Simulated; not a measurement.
Computed properties of Li₂O

Li₂O:
```
CELL_PARAMETERS angstrom
      0.00000     2.28993     2.28993
      2.28993     0.00000     2.28993
      2.28993     2.28993     0.00000
ATOMIC_POSITIONS crystal
  O  0.00000 0.00000 0.00000
  Li 0.25000 0.25000 0.25000
  Li 0.75000 0.75000 0.75000
```

Space group Fm-3m (No. 225), anti-fluorite; conventional cell a = 4.580 Å, b = 4.580 Å, c = 4.580 Å, α = 90.00°, β = 90.00°, γ = 90.00°.

Method: PBEsol in a plane-wave PAW code. Geometry: relaxed at this level of theory. Other levels are named where they apply.

**Cell and energy**

```yaml
volume_per_atom: 8.01 Å³
density: 2.07 g/cm³
Formation energy from the elements (no fitted shifts): -1.84 eV/atom
```

**Electronic structure**

```yaml
band_gap: 4.88 eV (indirect)
valence_band_maximum: at Γ
conduction_band_minimum: at X (3 equivalent valleys)
smallest_direct_gap_on_the_standard_path: 5.34 eV
electron_effective_mass: 0.43, 0.43, 0.82 mₑ (principal values)
Hole effective mass, band 1 of 3 at the edge: 1.7 along [100], 14 along [110], 4.2 along [111] (mₑ)
Hole effective mass, band 2 of 3 at the edge: 1.7 along [100], 1.7 along [110], 4.2 along [111] (mₑ)
Hole effective mass, band 3 of 3 at the edge: 0.91 along [100], 0.62 along [110], 0.56 along [111] (mₑ)
HSE06 gap on the PBEsol cell: 6.64 eV
```

**Mechanics**

```yaml
Bulk modulus (Birch–Murnaghan fit): 82.9 GPa
Pressure derivative B′: 3.9
```

Measured values beside these (the calculation is for a static lattice, so differences also hold thermal and zero-point effects unless the basis says static lattice):

| quantity | measured | PBEsol | basis and source |
|---|---|---|---|
| gap (eV) | 8.00 | 4.88; HSE06 6.64 | temperature not stated; as given in arXiv:1807.05623 |
| a (Å) | 4.573 | 4.580 | 0 K or low temperature; a(T) extrapolated to 0 K; zero-point expansion not removed; as given in Alok Shukla, Michael Dolg, Peter Fulde et al., The Journal of Chemical Physics (1998), arXiv:cond-mat/9803380 |
| B₀ (GPa) | 89.0 | 82.9 | 0 K or low temperature; extrapolated to 0 K; zero-point effect not removed; as given in Alok Shukla, Michael Dolg, Peter Fulde et al., The Journal of Chemical Physics (1998), arXiv:cond-mat/9803380 |

The PBEsol relaxation kept the symmetry of its start. The references are the lowest solids computed at this level, not always the standard phases (solids in place of the gases).

Potentials: the later of the program's two PAW sets.
